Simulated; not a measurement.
With plane-wave PAW PBE, Ru in the hcp (Mg type) structure (P6_3/mmc) relaxes to a = 2.721 Å, c = 4.295 Å. Ru has 12 nearest neighbours from 2.66 Å (anticuboctahedral).

Electronic character: metallic (no gap). Gap from PBE with spin–orbit coupling: none (metallic).

An equation-of-state fit gives a bulk modulus of 312 GPa.

Measured, for comparison: V (Å³/atom) 13.45 [static lattice; 0 K; as given in K. Lejaeghere, V. Van Speybroeck, G. Van Oost et al., Critical reviews in solid state and materials sciences (2013), arXiv:1204.2733] against 13.77; B₀ (GPa) 318 [static lattice; 0 K; as given in Vázquez-Parga, Fernández-Martínez, Viñes, J. Chem. Theory Comput. (2023), doi:10.1021/acs.jctc.3c00612] against 312. The calculation is for a static lattice.

Symmetry was held in the PBE relaxation. The run is not spin-polarised. Axis ratios of metals converge slowly with the k-mesh, so a and c are less sure than the volume. Spin–orbit coupling is left out wherever it is not named.

Potentials: the earlier of the program's two PAW sets.
